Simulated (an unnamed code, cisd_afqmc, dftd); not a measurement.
Species: NH₂, charge 0, doublet. NH2 (SMILES [NH2], doublet).
B3LYP-D3(BJ)/def2-TZVP minimum from the unnamed code:
```xyz
3

N      0.0046     0.0019     0.1418
H     -0.0276     0.7996    -0.5065
H     -0.0044    -0.8126    -0.4860
```
Charge 0, spin multiplicity 2.

Property: enthalpy of formation at 298 K (by atomisation, with harmonic B3LYP-D3(BJ) thermal terms and the atoms' measured values of the G2/97 table; no spin-orbit terms), in kJ/mol. Radicals and triplets start from unrestricted determinants; spin-orbit coupling is neglected. Cores are frozen in correlated methods. Rows without X2C or -DK are non-relativistic. AFQMC is phaseless with a CISD trial state; ± is one standard error, without the phaseless bias. Outlying blocks are dropped, and bars are widened where a walk drifts. Over all cases where full CI ran beside it in this data, AFQMC minus full CI had a median of +0.1 mEh and passed +0.4 mEh in a tenth of the cases. CBS(X,Y): correlation extrapolated as X^-3, Hartree-Fock from the larger set (Q,5: extrapolated as (X+1)exp(-9√X)). A bracket is a step between two methods taken in the basis named. The functionals are non-relativistic, so their misses hold any scalar relativity. Double hybrids freeze cores in their MP2 part. 'core' is core correlation in cc-pwCVTZ, 'X2C' scalar relativity in cc-pVTZ-DK, both at CCSD(T). Full CI freezes restricted core orbitals, also for open shells; the composite that ends in it estimates full CI at the basis-set limit. Where a partner has so few electrons that a lower coupled-cluster level is exact, that level stands in.

Measured: 45.1 kcal/mol, 188.7 kJ/mol (G2/97 table in ASE (Curtiss et al.)).

```
level                                                                                                       program  enthalpy of formation at 298 K (kJ/mol)  error against that value
---------------------------------------------------------------------------------------------------  --------------  ---------------------------------------  ------------------------
HF/aug-cc-pVQZ                                                                                              unnamed                                    457.5                     268.8
HF/cc-pVQZ                                                                                                  unnamed                                    459.1                     270.4
r2SCAN-D3(BJ)/def2-TZVPD                                                                            unnamed + dftd3                                    185.8                      -2.9
B2GP-PLYP/def2-TZVPD                                                                                        unnamed                                    200.6                      11.9
CCSD/aug-cc-pVDZ                                                                                            unnamed                                    257.7                      69.0
CCSD(T)/cc-pVDZ                                                                                             unnamed                                    278.4                      89.7
CCSD(T)/cc-pVQZ                                                                                             unnamed                                    198.5                       9.8
AFQMC/CISD/aug-cc-pVTZ                                                                                   cisd_afqmc                              205.3 ± 0.5                      16.6
CCSD(T)/CBS(cc-pVQZ,cc-pV5Z) + [CCSDT(Q) - CCSD(T)]/cc-pVTZ + [FCI - CCSDT(Q)]/cc-pVDZ + core + X2C         unnamed                                    185.6                      -3.1
CCSD(T)/CBS(cc-pVQZ,cc-pV5Z) + [CCSDT(Q) - CCSD(T)]/cc-pVQZ + [FCI - CCSDT(Q)]/cc-pVDZ + core + X2C         unnamed                                    185.6                      -3.1
```
